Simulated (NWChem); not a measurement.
# S2O (SMILES O=S=S) at PBE/def2-TZVP

Wanted: energy and forces of S2O. 

The calculation is run with NWChem 7.3.0.

2 further runs of the same task are left out: 2 set aside as unsound or not needed. Runs told in other sessions of the task aren't counted.

## 1. The structure to begin with

The species is S2O (3 atoms), meant as a singlet with charge 0. SMILES: `O=S=S`. The coordinates come from a PBE0-D4/def2-TZVP relaxation.

Bond lengths: O1–S2 1.453 Å, S2–S3 1.880 Å. Angles: O1–S2–S3 117.8°.

## 2. Energy and gradient at PBE/def2-TZVP

os2.nw reads:

```
start os2
title "OS2"
memory total 2200 mb

geometry noautosym nocenter noautoz
  O     0.451630    1.204020    0.493170
  S     0.529120   -0.205510    0.148940
  S    -0.980740   -0.998510   -0.642110
end

basis spherical bse
  O library def2-TZVP
  S library def2-TZVP
end

dft
  xc xpbe96 cpbe96
  grid fine
  convergence energy 1e-08
  iterations 100
  mulliken
end

task dft gradient
```

On the command line:

```console
$ nwchem os2.nw > os2.out
```

What values should one expect? Wanted: total energy; dipole moment; HOMO energy; LUMO energy; HOMO–LUMO gap; largest force on an atom.

Computed results:

At PBE/def2-TZVP:

| quantity | value |
| --- | --- |
| total energy | -871.24746 Eh |
| dipole moment | 1.34 D |
| HOMO energy | -6.85 eV |
| LUMO energy | -4.65 eV |
| HOMO–LUMO gap | 2.20 eV |
| largest force on an atom | 1.540 eV/Å |

In words: The run may have ended on a state above the lowest. The largest force is 1.54 eV/Å: the shape isn't a stationary point for this species at this level. The SCF solution is unstable: a lower one exists. Mulliken charges run from -0.29 on O1 to +0.40 on S2. Experiment gives 1.47 D for the dipole moment (NIST CCCBDB), so the computed value is 0.13 D (9 %) too low.

**Sources of the measured values.**

From NIST CCCBDB, for the gas: dipole moment 1.47 D.

Time and hardware: the NWChem run behind this (3 atoms in its input) took 35 s (wall time) on one thread of Intel Xeon Platinum 8223CL (Skylake/Cascade Lake). The host was shared, so the time is rough.
